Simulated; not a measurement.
With DFT-LDA with PAW potentials, Ru in the hcp (Mg type) structure (P6_3/mmc) relaxes to a = 2.675 Å, c = 4.226 Å. Ru has 12 nearest neighbours from 2.62 Å (anticuboctahedral).

Electronic character: metallic (no gap).

Measured, for comparison: V (Å³/atom) 13.45 [static lattice; 0 K; as given in K. Lejaeghere, V. Van Speybroeck, G. Van Oost et al., Critical reviews in solid state and materials sciences (2013), arXiv:1204.2733] against 13.09. The calculation is for a static lattice.

Symmetry was held in the LDA relaxation. The run is not spin-polarised. Axis ratios of metals converge slowly with the k-mesh, so a and c are less sure than the volume. Spin–orbit coupling is left out wherever it is not named.

Potentials: the earlier of the program's two PAW sets. The files were generated under PBE; for other functionals the program regenerates the frozen cores, and for LDA and PBEsol the local potential too.
